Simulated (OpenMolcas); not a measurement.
# SF4 (SMILES FS(F)(F)F) at r2SCANh/def2-SVPD

Aim: the vertical singlet–triplet gap of SF4 at r2SCANh/def2-SVPD, from 2 runs. 

The results are computed with OpenMolcas 26.06.

**The experiment to reproduce.**

NIST CCCBDB quotes, for the gas: dipole moment 0.63 D.

How close the calculation comes is told below.

### 1 Starting point

SF4 has 5 atoms, charge 0, and is taken as a singlet. As SMILES, `FS(F)(F)F`. The shape is that of a PBE0-D4/def2-TZVP optimisation.

Bond lengths: F1–S2 1.553 Å, S2–F3 1.649 Å, S2–F4 1.649 Å, S2–F5 1.553 Å. Angles: F1–S2–F3 87.6°, F1–S2–F4 87.6°, F1–S2–F5 101.3°, F3–S2–F4 172.5°, F3–S2–F5 87.6°, F4–S2–F5 87.6°.

### 2 The energy at r2SCANh/def2-SVPD

The input, input.xyz:

```xyz
5

F     -0.561200    -0.228000     1.172800
S      0.064000    -0.357400    -0.243000
F      1.536700    -0.462000     0.491400
F     -1.440100    -0.077300    -0.858200
F      0.400600     1.124600    -0.563100
```

The input, job.input:

```
* F4S Kohn-Sham DFT

&GATEWAY
 BasLib = $CurrDir
 Coord = input.xyz
 Basis = def2-SVPD
 Group = NoSym

&SEWARD

&SCF
 KSDFT = HYB_MGGA_XC_R2SCANH
 PrOrbitals = 1 1
```

The basis set def2-SVPD is read from a file made from the Basis Set Exchange's data (not shown).

Run with:

```sh
$ export MOLCAS_MEM=1860
$ pymolcas job.input > job.log
```

Output:

```text
--- Start Module: gateway ---
[...]
--- Stop Module: gateway /rc=_RC_ALL_IS_WELL_ ---
--- Start Module: seward ---
[...]
      Basis functions          119
--- Stop Module: seward /rc=_RC_ALL_IS_WELL_ ---
[...]
--- Start Module: scf ---
[...]
       Convergence after  13 Iterations
[...]
::    Total KS-DFT energy                            -796.8621590034
[...]
      Total spin, S                                     0.0000000000
[...]
      Total electronic charge=   52.000000
      Total            charge=   -0.000000
[...]
      Dipole Moment (debye):
      Origin of the operator (angstrom)=    0.0077   -0.0430   -0.0292
                   X=  9.1255E-02               Y= -5.0816E-01               Z= -3.4525E-01           Total=  6.2109E-01
      Quadrupole Moment (debye*angstrom):
[...]
--- Stop Module: scf /rc=_RC_ALL_IS_WELL_ ---
[...]
```

Wall time 22 s (1 thread of Arm Neoverse V2, shared host); peak memory 0.75 GiB.

### 3 The triplet at the same level

input.xyz is that of step 2.

The input, job.input:

```
* F4S Kohn-Sham DFT
&GATEWAY
BASLIB
$CurrDir
COORD
input.xyz
BASIS
def2-SVPD
GROUP
NoSym
&SEWARD
&SCF
UHF
SPIN
3
KSDFT
HYB_MGGA_XC_R2SCANH
PRORBITALS
1 1
```

The basis set def2-SVPD is read from a file made from the Basis Set Exchange's data (not shown).

Run with:

```sh
$ export MOLCAS_MEM=1860
$ pymolcas job.input > job.log
```

Output:

```text
--- Start Module: gateway ---
[...]
--- Stop Module: gateway /rc=_RC_ALL_IS_WELL_ ---
--- Start Module: seward ---
[...]
      Basis functions          119
--- Stop Module: seward /rc=_RC_ALL_IS_WELL_ ---
[...]
--- Start Module: scf ---
[...]
       Convergence after  16 Iterations
[...]
::    Total KS-DFT energy                            -796.6898722082
[...]
      Total spin, S                                     1.0023893308
[...]
      Total electronic charge=   52.000000
      Total            charge=   -0.000000
[...]
      Dipole Moment (debye):
      Origin of the operator (angstrom)=    0.0077   -0.0430   -0.0292
                   X=  1.2267E-01               Y= -6.8396E-01               Z= -4.6483E-01           Total=  8.3601E-01
      Quadrupole Moment (debye*angstrom):
[...]
--- Stop Module: scf /rc=_RC_ALL_IS_WELL_ ---
[...]
```

Wall time 36 s (1 thread of Arm Neoverse V2, shared host); peak memory 0.75 GiB.

### 4 Outcome

At r2SCANh/def2-SVPD:

| quantity | value |
| --- | --- |
| singlet: total energy | -796.86216 Eh |
| singlet: dipole moment | 0.62 D |
| singlet: HOMO energy | -9.38 eV |
| singlet: LUMO energy | -2.63 eV |
| singlet: HOMO–LUMO gap | 6.75 eV |
| triplet: total energy | -796.68987 Eh |
| triplet: dipole moment | 0.84 D |
| triplet: HOMO energy (highest over α and β) | -4.78 eV |
| triplet: ⟨S²⟩ | 2.007 |
| vertical energy of the triplet above the singlet | 4.688 eV |

This program's gradients are faulty for this kind of reference, so any forces in the log (triplet) can't be trusted; the energy can. At this shape the triplet lies 4.69 eV (452 kJ/mol) above the singlet. Mulliken charges (singlet) run from -0.50 on F3 to +1.76 on S2; in a basis this large or diffuse they mean little. At r2SCANh/def2-SVPD: Experiment gives 0.63 D for the dipole moment (NIST CCCBDB), so the computed value is within 0.01 D. Mulliken charges (triplet) run from -0.41 on F3 to +1.62 on S2; in a basis this large or diffuse they mean little.
